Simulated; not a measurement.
# CH4 (triplet): the correlation ladder, def2-QZVPP

How much of the correlation energy of CH4 (triplet) does each wave-function method recover here?

Program: an electronic-structure code, Gaussian basis. Level of theory: def2-QZVPP, core rule «outside noble gas», up to 1 orbitals frozen. These are calculated values, not measurements.

The runs, in order: UHF; ROHF; CCSD(T) on UHF.

2 further runs of the same task are left out: 2 set aside as unsound or not needed.

**1. The geometry**

The geometry is a PBE0/def2-TZVP stationary point (not a proven minimum) of the parent state, kept for this charge and spin.

5 atoms, charge 0, spin multiplicity 3.

Atoms are counted from 1 here; the program's logs count them from 0.

Bond lengths: C1–H2 1.090 Å, C1–H3 1.090 Å, C1–H4 1.090 Å, C1–H5 1.090 Å. Angles: H2–C1–H3 109.5°, H2–C1–H4 109.5°, H2–C1–H5 109.5°, H3–C1–H4 109.5°, H3–C1–H5 109.5°, H4–C1–H5 109.5°.

As a file:

```xyz
5
charge 0, multiplicity 3
C     0.0000    0.0000    0.0000
H     0.6280    0.6300    0.6292
H    -0.6316   -0.6267    0.6289
H    -0.6266    0.6282   -0.6325
H     0.6301   -0.6314   -0.6257
```

In the tables R marks a restricted open-shell determinant and U an unrestricted one; energies count from the table's Hartree-Fock row.

**2. UHF**

in.yaml reads:

```yaml
crystal:
  periodic: [false, false, false]
  atoms:
    - {symbol: C, position_ang: [0.000000, 0.000000, 0.000000]}
    - {symbol: H, position_ang: [0.628037, 0.630011, 0.629222]}
    - {symbol: H, position_ang: [-0.631581, -0.626732, 0.628949]}
    - {symbol: H, position_ang: [-0.626594, 0.628165, -0.632497]}
    - {symbol: H, position_ang: [0.630138, -0.631444, -0.625675]}
basis:
  gaussian: {orbitals: "def2-QZVPP.json"}
magnetization: {spin_polarized: true, initial_magnetization: 2}
hamiltonian: {xc: hf}
output: {orbitals: {seedname: orbitals}}
```

Started as:

```sh
$ dft run in.yaml --threads 1 --pin off --events-out ev --progress --plain --max-ram 2393MiB
```

Output:

```text
Functional definition: HF
  name "HF"
  cite "Fock, Z. Phys. 61, 126 (1930) doi:10.1007/BF01340294"
  parent pbe
  exchange = exact_x
  correlation = 0
481 factors; their error is unknown
mean field evaluation 1: about -1082.8555 eV, gradient 1.2e1 eV
mean field evaluation 2: about -1083.9841 eV, gradient 4.0e0 eV
mean field evaluation 4: about -1084.1919 eV, gradient 4.6e-1 eV
mean field evaluation 8: about -1084.2015 eV, gradient 1.5e-1 eV
mean field evaluation 16: about -1084.2682 eV, gradient 7.3e-1 eV
mean field evaluation 32: about -1084.2021 eV, gradient 3.8e-4 eV
mean field evaluation 64: about -1084.1820 eV, gradient 4.0e-1 eV
mean field evaluation 96: about -1083.6281 eV, gradient 3.8e0 eV
mean field evaluation 128: about -1084.4072 eV, gradient 4.4e-2 eV
mean field evaluation 160: about -1084.2045 eV, gradient 3.1e-1 eV
mean field evaluation 192: about -1084.1955 eV, gradient 2.6e-1 eV
mean field evaluation 224: about -1084.2541 eV, gradient 8.3e-1 eV
mean field evaluation 256: about -1084.3692 eV, gradient 2.0e0 eV
mean field -1084.40716991 eV, -39.8512284567 hartree, gradient 1.4e-5 eV, S^2 2.005872; 7 other end points of the search recorded, 0 dependent functions left out
reference -1084.40716991 eV, -39.8512284567 hartree; 6, 4 occupied and 171, 173 virtual orbitals, 481 factors
Total energy: -1084.40716991 eV, -39.8512284567 hartree
```

It took 4.2 s on 1 thread of AMD EPYC 9R45, shared host.

From the report: ⟨S²⟩ of the determinant 2.006 (pure triplet: 2.00).

**3. ROHF**

in.yaml, as its differences from that of step 2:

```diff
@@ -10,3 +10,3 @@
   gaussian: {orbitals: "def2-QZVPP.json"}
-magnetization: {spin_polarized: true, initial_magnetization: 2}
+magnetization: {spin_polarized: false, initial_magnetization: 2}
 hamiltonian: {xc: hf}
```

Launched as before.

Output:

```text
Functional definition: HF
  name "HF"
  cite "Fock, Z. Phys. 61, 126 (1930) doi:10.1007/BF01340294"
  parent pbe
  exchange = exact_x
  correlation = 0
481 factors; their error is unknown
mean field evaluation 1: about -1083.0672 eV, gradient 1.4e1 eV
mean field evaluation 2: about -1083.9228 eV, gradient 4.0e0 eV
mean field evaluation 4: about -1084.0160 eV, gradient 3.3e-1 eV
mean field evaluation 8: about -1084.0221 eV, gradient 1.9e-1 eV
mean field evaluation 16: about -1084.0223 eV, gradient 7.1e-5 eV
mean field evaluation 32: about -1083.9924 eV, gradient 7.8e-1 eV
mean field evaluation 64: about -1083.0132 eV, gradient 4.9e0 eV
mean field evaluation 96: about -1083.8001 eV, gradient 1.1e0 eV
mean field evaluation 128: about -1084.1981 eV, gradient 1.1e0 eV
mean field evaluation 160: about -1083.9229 eV, gradient 4.0e0 eV
mean field -1084.32163144 eV, -39.8480849758 hartree, gradient 2.2e-5 eV, S^2 2.000000; 6 other end points of the search recorded, 0 dependent functions left out
reference -1084.32163144 eV, -39.8480849758 hartree; 6, 4 occupied and 171, 173 virtual orbitals, 481 factors
Total energy: -1084.32163144 eV, -39.8480849758 hartree
```

Run time: 2.8 s. Hardware: 1 thread of AMD EPYC 9R45, shared host.

**4. CCSD(T) on UHF**

in.yaml, as its differences from that of step 3:

```diff
@@ -10,4 +10,3 @@
   gaussian: {orbitals: "def2-QZVPP.json"}
-magnetization: {spin_polarized: false, initial_magnetization: 2}
-hamiltonian: {xc: hf}
-output: {orbitals: {seedname: orbitals}}
+magnetization: {spin_polarized: true, initial_magnetization: 2}
+correlation: {method: ccsd_t, electrons: outside_noble_gas}
```

Started as:

```sh
$ dft run in.yaml --threads 4 --pin off --events-out ev --progress --plain --max-ram 9574MiB
```

Output (excerpt; [...] marks lines left out):

```text
Functional definition: HF
  name "HF"
  cite "Fock, Z. Phys. 61, 126 (1930) doi:10.1007/BF01340294"
  parent pbe
[...]
1028 factors; integrals over basis functions are off by at most 5.9e-4 eV
[...]
a density is far from that of the atoms, so the factors are made again for it
1034 factors; integrals over basis functions are off by at most 5.9e-4 eV
[...]
mean field -1084.40717969 eV, -39.8512288160 hartree, gradient 2.5e-6 eV, S^2 2.005872; 24 other end points of the search recorded, 0 dependent functions left out
determinant -1084.40717969 eV, -39.8512288160 hartree, with singles and doubles -1090.08575987 eV, -40.0599127887 hartree
determinant -1084.20213199 eV, -39.8436934521 hartree, with singles and doubles -1090.07456838 eV, -40.0595015090 hartree
determinant -1083.96872613 eV, -39.8351159447 hartree, with singles and doubles -1090.01476095 eV, -40.0573036264 hartree
[...]
determinant -1081.72159255 eV, -39.7525353089 hartree, with singles and doubles -1087.37008921 eV, -39.9601137327 hartree
determinant -1084.40717969 eV, -39.8512288160 hartree, with singles and doubles -1089.94890176 eV, -40.0548833458 hartree
determinant -1084.20213199 eV, -39.8436934521 hartree, with singles and doubles -1089.91347682 eV, -40.0535815032 hartree
determinant -1083.96872613 eV, -39.8351159447 hartree, with singles and doubles -1089.84699099 eV, -40.0511381941 hartree
1 core orbitals not correlated: weight in the atoms' cores, before any rotation towards them, 1.000 or more for the frozen orbitals, at most 0.000 for the correlated occupied ones
reference -1084.40717969 eV, -39.8512288160 hartree; 5, 3 occupied and 171, 173 virtual orbitals, 1034 factors
second order -4.95675192 eV of doubles, -0.00000000 eV of singles
cycle   1  -5.54172204 eV  change    2.9e-8 eV  update   3.1e-6
perturbative correction -0.19909386 eV, -0.0073165646 hartree
Total energy: -1090.14799560 eV, -40.0621999093 hartree
```

Wall time 57 s (4 threads of AMD EPYC 9R45, shared host); peak memory 4 GiB.

From the report: ⟨S²⟩ of the determinant 2.006 (pure triplet: 2.00); correlation -5.7408 eV; T1 0.034; largest double amplitude 0.05.

**5. All levels against the top one**

No level here is safe as a reference; UCCSD(T) serves as a yardstick only. Rows without a time come out of other runs: HF, MP2 and CCSD of CCSD(T), CCSDT of CCSDT(Q).

Differences are taken before rounding.

```csv
method,energy from the lowest ROHF (meV),from UCCSD(T) (meV),time
ROHF,0.0,+5826.4,
UHF,-85.5,+5740.8,
UMP2,-5042.3,+784.1,
UCCSD,-5627.3,+199.1,
UCCSD(T),-5826.4,0,57 s
```

**6. Summary of results**

```
                    quantity       value
UCCSD(T) from the ROHF energy  -5.8264 eV
          UMP2 from UCCSD(T)  +784.1 meV
```
